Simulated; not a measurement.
**Al2H2 (triplet): the correlation ladder, 6-31G**

Aim: climb from Hartree-Fock through coupled cluster and multireference methods for Al2H2 (triplet) at one geometry and basis, and see what each rung misses.

Program: an electronic-structure code, Gaussian basis. Level of theory: 6-31G, core rule «outside noble gas», up to 10 orbitals frozen. These are calculated values, not measurements.

Plan: UHF; CCSD(T) on ROHF; CCSD(T) on UHF; BCCD(T) on ROHF; CISD; CCSDT(Q) on ROHF; CCSDT(Q) on UHF; CISDTQ; CCSDTQ on ROHF; CASSCF and MRCISD+Q, 8 electrons in 10 orbitals; CASSCF and NEVPT2, 8 electrons in 10 orbitals; Full CI.

14 further runs of the same task are left out: 3 for a known fault of the program, 3 that didn't finish, 8 set aside as unsound or not needed.

### 1 The geometry

The geometry is a PBE0/def2-TZVP stationary point (not a proven minimum).

4 atoms, charge 0, spin multiplicity 3.

Atoms are counted from 1 here; the program's logs count them from 0.

Bond lengths: Al1–Al2 2.545 Å, Al1–H3 1.589 Å, Al1–H4 1.589 Å. Angles: Al2–Al1–H3 116.8°, Al2–Al1–H4 116.8°, H3–Al1–H4 126.5°.

In the tables R marks a restricted open-shell determinant and U an unrestricted one; 'valence' is the active space of 8 electrons in 10 orbitals; energies count from the table's Hartree-Fock row.

### 2 UHF

in.yaml reads:

```yaml
crystal:
  periodic: [false, false, false]
  atoms:
    - {symbol: Al, position_ang: [0.000000, 0.000000, -1.200958]}
    - {symbol: Al, position_ang: [0.000000, 0.000000, 1.344142]}
    - {symbol: H, position_ang: [0.000000, 1.418400, -1.916458]}
    - {symbol: H, position_ang: [0.000000, -1.418400, -1.916458]}
basis:
  gaussian: {orbitals: 6-31G}
magnetization: {spin_polarized: true, initial_magnetization: 2}
hamiltonian: {xc: hf}
output: {orbitals: {seedname: orbitals}}
```

The run is started by

```bash
dft run in.yaml --threads 1 --pin off --events-out ev --progress --plain --max-ram 2393MiB
```

The program printed:

```text
Functional definition: HF
  name "HF"
  cite "Fock, Z. Phys. 61, 126 (1930) doi:10.1007/BF01340294"
  parent pbe
  exchange = exact_x
  correlation = 0
340 factors; integrals over basis functions are off by at most 1.5e-4 eV
mean field evaluation 1: about -13193.0470 eV, gradient 6.3e0 eV
mean field evaluation 2: about -13193.0568 eV, gradient 6.3e0 eV
mean field evaluation 4: about -13194.0043 eV, gradient 1.2e0 eV
mean field evaluation 8: about -13194.1414 eV, gradient 2.0e-1 eV
mean field evaluation 16: about -13194.1459 eV, gradient 1.1e-5 eV
mean field evaluation 32: about -13193.6430 eV, gradient 1.6e-1 eV
mean field -13194.14590301 eV, -484.8759186223 hartree, gradient 1.1e-5 eV, S^2 2.009028; 3 other end points of the search recorded, 0 dependent functions left out
reference -13194.14590301 eV, -484.8759186223 hartree; 15, 13 occupied and 15, 17 virtual orbitals, 340 factors
Total energy: -13194.14590301 eV, -484.8759186223 hartree
```

Wall time 0.27 s (1 thread of Arm Neoverse V2, shared host).

From the report: ⟨S²⟩ of the determinant 2.009 (pure triplet: 2.00).

### 3 CCSD(T) on ROHF

in.yaml: that of step 2 with these lines changed.

```diff
@@ -9,4 +9,4 @@
   gaussian: {orbitals: 6-31G}
-magnetization: {spin_polarized: true, initial_magnetization: 2}
-hamiltonian: {xc: hf}
-output: {orbitals: {seedname: orbitals}}
+magnetization: {spin_polarized: false, initial_magnetization: 2}
+correlation: {method: ccsd_t, electrons: outside_noble_gas}
+output: {forces: true}
```

Same command.

The program printed (excerpt; [...] marks lines left out):

```text
Functional definition: HF
  name "HF"
  cite "Fock, Z. Phys. 61, 126 (1930) doi:10.1007/BF01340294"
  parent pbe
[...]
340 factors; integrals over basis functions are off by at most 1.5e-4 eV
[...]
mean field -13194.10432939 eV, -484.8743908199 hartree, gradient 1.1e-6 eV, S^2 2.000000; 9 other end points of the search recorded, 0 dependent functions left out
[...]
determinant -13194.10432939 eV, -484.8743908199 hartree, with singles and doubles -13196.28395526 eV, -484.9544905931 hartree
determinant -13193.61858337 eV, -484.8565399830 hartree, with singles and doubles -13195.57768668 eV, -484.9285357018 hartree
determinant -13192.03175156 eV, -484.7982249897 hartree, with singles and doubles -13194.46704844 eV, -484.8877204990 hartree
determinant -13191.30566276 eV, -484.7715417183 hartree, with singles and doubles -13193.88044778 eV, -484.8661633227 hartree
[...]
10 core orbitals not correlated: weight in the atoms' cores, before any rotation towards them, 1.000 or more for the frozen orbitals, at most 0.000 for the correlated occupied ones
reference -13194.10432939 eV, -484.8743908199 hartree; 5, 3 occupied and 15, 17 virtual orbitals, 340 factors
second order -1.44865491 eV of doubles, -0.01948876 eV of singles
cycle   1  -2.17933788 eV  change    2.9e-4 eV  update   9.6e-4
[...]
cycle  10  -2.17882003 eV  change   -4.2e-7 eV  update   2.2e-7
perturbative correction -0.05041609 eV, -0.0018527572 hartree
[...]
Total energy: -13196.33356551 eV, -484.9563137364 hartree
Atom 0 at     0.000000     0.000000    -1.200958 Å, force     0.000000     0.000000     0.064386 eV/Å
Atom 1 at     0.000000     0.000000     1.344142 Å, force     0.000000    -0.000000     0.387726 eV/Å
Atom 2 at     0.000000     1.418400    -1.916458 Å, force     0.000000     0.445950    -0.226056 eV/Å
Atom 3 at     0.000000    -1.418400    -1.916458 Å, force    -0.000000    -0.445950    -0.226056 eV/Å
Dipole moment:    -0.000000     0.000000     0.303066 e Å
```

It took 1.1 s on 1 thread of Arm Neoverse V2, shared host.

From the report: correlation -2.2292 eV; T1 0.044; largest double amplitude 0.09.

### 4 CCSD(T) on UHF

in.yaml: that of step 3 with these lines changed.

```diff
@@ -9,3 +9,3 @@
   gaussian: {orbitals: 6-31G}
-magnetization: {spin_polarized: false, initial_magnetization: 2}
+magnetization: {spin_polarized: true, initial_magnetization: 2}
 correlation: {method: ccsd_t, electrons: outside_noble_gas}
```

Launched as before.

The program printed (excerpt; [...] marks lines left out):

```text
Functional definition: HF
  name "HF"
  cite "Fock, Z. Phys. 61, 126 (1930) doi:10.1007/BF01340294"
  parent pbe
[...]
340 factors; integrals over basis functions are off by at most 1.5e-4 eV
[...]
mean field -13194.14590301 eV, -484.8759186223 hartree, gradient 1.4e-6 eV, S^2 2.009028; 9 other end points of the search recorded, 0 dependent functions left out
determinant -13194.14590301 eV, -484.8759186223 hartree, with singles and doubles -13196.28658443 eV, -484.9545872137 hartree
determinant -13193.64423630 eV, -484.8574827109 hartree, with singles and doubles -13195.57950497 eV, -484.9286025225 hartree
determinant -13192.31481955 eV, -484.8086275463 hartree, with singles and doubles -13194.44759276 eV, -484.8870055160 hartree
determinant -13191.39110855 eV, -484.7746817931 hartree, with singles and doubles -13193.87749159 eV, -484.8660546844 hartree
[...]
10 core orbitals not correlated: weight in the atoms' cores, before any rotation towards them, 1.000 or more for the frozen orbitals, at most 0.000 for the correlated occupied ones
reference -13194.14590301 eV, -484.8759186223 hartree; 5, 3 occupied and 15, 17 virtual orbitals, 340 factors
second order -1.43732352 eV of doubles, -0.00000000 eV of singles
cycle   1  -2.14042550 eV  change    2.6e-4 eV  update   8.9e-4
[...]
cycle  10  -2.14004342 eV  change   -3.1e-7 eV  update   1.8e-7
perturbative correction -0.04841721 eV, -0.0017792998 hartree
[...]
Total energy: -13196.33436365 eV, -484.9563430673 hartree
Atom 0 at     0.000000     0.000000    -1.200958 Å, force    -0.000000     0.000000     0.063645 eV/Å
Atom 1 at     0.000000     0.000000     1.344142 Å, force     0.000000    -0.000000     0.388472 eV/Å
Atom 2 at     0.000000     1.418400    -1.916458 Å, force     0.000000     0.445821    -0.226059 eV/Å
Atom 3 at     0.000000    -1.418400    -1.916458 Å, force    -0.000000    -0.445821    -0.226059 eV/Å
Dipole moment:    -0.000000    -0.000000     0.304456 e Å
```

It took 1.1 s on 1 thread of Arm Neoverse V2, shared host.

From the report: ⟨S²⟩ of the determinant 2.009 (pure triplet: 2.00); correlation -2.1885 eV; T1 0.036; largest double amplitude 0.09.

### 5 BCCD(T) on ROHF

in.yaml: that of step 4 with these lines changed.

```diff
@@ -9,4 +9,3 @@
   gaussian: {orbitals: 6-31G}
-magnetization: {spin_polarized: true, initial_magnetization: 2}
-correlation: {method: ccsd_t, electrons: outside_noble_gas}
-output: {forces: true}
+magnetization: {spin_polarized: false, initial_magnetization: 2}
+correlation: {method: bccd_t, electrons: outside_noble_gas}
```

Launched as before.

The program printed (excerpt; [...] marks lines left out):

```text
Functional definition: HF
  name "HF"
  cite "Fock, Z. Phys. 61, 126 (1930) doi:10.1007/BF01340294"
  parent pbe
[...]
340 factors; integrals over basis functions are off by at most 1.5e-4 eV
[...]
mean field -13194.10432939 eV, -484.8743908199 hartree, gradient 1.1e-6 eV, S^2 2.000000; 9 other end points of the search recorded, 0 dependent functions left out
[...]
determinant -13194.10432939 eV, -484.8743908199 hartree, with singles and doubles -13196.28395526 eV, -484.9544905931 hartree
determinant -13193.61858337 eV, -484.8565399830 hartree, with singles and doubles -13195.57768668 eV, -484.9285357018 hartree
determinant -13192.03175156 eV, -484.7982249897 hartree, with singles and doubles -13194.46704844 eV, -484.8877204990 hartree
determinant -13191.30566276 eV, -484.7715417183 hartree, with singles and doubles -13193.88044778 eV, -484.8661633227 hartree
determinant -13190.67933587 eV, -484.7485246298 hartree, with singles and doubles -13193.13565896 eV, -484.8387928381 hartree
10 core orbitals not correlated: weight in the atoms' cores, before any rotation towards them, 1.000 or more for the frozen orbitals, at most 0.000 for the correlated occupied ones
reference -13194.10432939 eV, -484.8743908199 hartree; 5, 3 occupied and 15, 17 virtual orbitals, 340 factors
second order -1.44865491 eV of doubles, -0.01948876 eV of singles
cycle   1  -2.18980406 eV  change   -1.0e-2 eV  update   1.2e-2
[...]
cycle   9  -2.18427556 eV  change    3.4e-6 eV  update   7.2e-6
perturbative correction -0.04832935 eV, -0.0017760707 hartree
Total energy: -13196.33693430 eV, -484.9564375370 hartree
```

Run time: 0.96 s. Hardware: 1 thread of Arm Neoverse V2, shared host.

From the report: correlation -2.2326 eV; largest double amplitude 0.09.

### 6 CISD

in.yaml: that of step 5 with these lines changed.

```diff
@@ -10,2 +10,2 @@
 magnetization: {spin_polarized: false, initial_magnetization: 2}
-correlation: {method: bccd_t, electrons: outside_noble_gas}
+correlation: {active_space: {ras: {orbitals: [3, 2, 15], electrons: 8, max_holes: 2, max_particles: 2}, fixed_orbitals: true}}
```

The command is unchanged.

The program printed:

```text
Functional definition: HF
  name "HF"
  cite "Fock, Z. Phys. 61, 126 (1930) doi:10.1007/BF01340294"
  parent pbe
  exchange = exact_x
  correlation = 0
340 factors; integrals over basis functions are off by at most 1.5e-4 eV
mean field evaluation 1: about -13193.1253 eV, gradient 6.9e0 eV
mean field evaluation 2: about -13193.1332 eV, gradient 6.9e0 eV
mean field evaluation 4: about -13193.9706 eV, gradient 1.2e0 eV
mean field evaluation 8: about -13194.1037 eV, gradient 1.5e-1 eV
mean field evaluation 16: about -13193.6244 eV, gradient 3.8e-1 eV
mean field evaluation 32: about -13194.1019 eV, gradient 1.7e-1 eV
mean field -13194.10432939 eV, -484.8743908199 hartree, gradient 1.1e-6 eV, S^2 2.000000; 6 other end points of the search recorded, 0 dependent functions left out
reference -13194.10432939 eV, -484.8743908199 hartree; 15, 13 occupied and 15, 17 virtual orbitals, 340 factors
state -13196.16898210 eV, -484.9502654075 hartree
Total energy: -13196.16898210 eV, -484.9502654075 hartree
```

Run time: 0.66 s. Hardware: 1 thread of Arm Neoverse V2, shared host.

From the report: 5,142 determinants.

### 7 CCSDT(Q) on ROHF

in.yaml: that of step 6 with these lines changed.

```diff
@@ -10,2 +10,2 @@
 magnetization: {spin_polarized: false, initial_magnetization: 2}
-correlation: {active_space: {ras: {orbitals: [3, 2, 15], electrons: 8, max_holes: 2, max_particles: 2}, fixed_orbitals: true}}
+correlation: {method: ccsdt_q, electrons: outside_noble_gas}
```

The command is unchanged.

The program printed (excerpt; [...] marks lines left out):

```text
Functional definition: HF
  name "HF"
  cite "Fock, Z. Phys. 61, 126 (1930) doi:10.1007/BF01340294"
  parent pbe
[...]
613 factors; integrals over basis functions are off by at most 1.4e-7 eV
[...]
mean field -13194.10444295 eV, -484.8743949931 hartree, gradient 1.4e-6 eV, S^2 2.000000; 9 other end points of the search recorded, 0 dependent functions left out
[...]
determinant -13194.10444295 eV, -484.8743949931 hartree, with singles and doubles -13196.28407153 eV, -484.9544948663 hartree
determinant -13193.61867113 eV, -484.8565432082 hartree, with singles and doubles -13195.57777763 eV, -484.9285390439 hartree
determinant -13192.03187864 eV, -484.7982296598 hartree, with singles and doubles -13194.46716329 eV, -484.8877247198 hartree
determinant -13191.30573794 eV, -484.7715444812 hartree, with singles and doubles -13193.88053636 eV, -484.8661665778 hartree
determinant -13190.67946330 eV, -484.7485293127 hartree, with singles and doubles -13193.13578408 eV, -484.8387974362 hartree
10 core orbitals not correlated: weight in the atoms' cores, before any rotation towards them, 1.000 or more for the frozen orbitals, at most 0.000 for the correlated occupied ones
reference -13194.10444295 eV, -484.8743949931 hartree; 5, 3 occupied and 15, 17 virtual orbitals, 613 factors
second order -1.44867180 eV of doubles, -0.01948927 eV of singles
cycle   1  -1.87687991 eV  change   -4.1e-1 eV  update   7.7e-2
[...]
cycle  16  -2.25402935 eV  change    1.4e-7 eV  update   2.8e-7
perturbative correction -0.00274478 eV, -0.0001008690 hartree
Total energy: -13196.36121708 eV, -484.9573299127 hartree
```

It took 3.1 s on 1 thread of Arm Neoverse V2, shared host.

From the report: correlation -2.2568 eV; T1 0.048; largest double amplitude 0.10.

(Continued in part 2 of 2.)
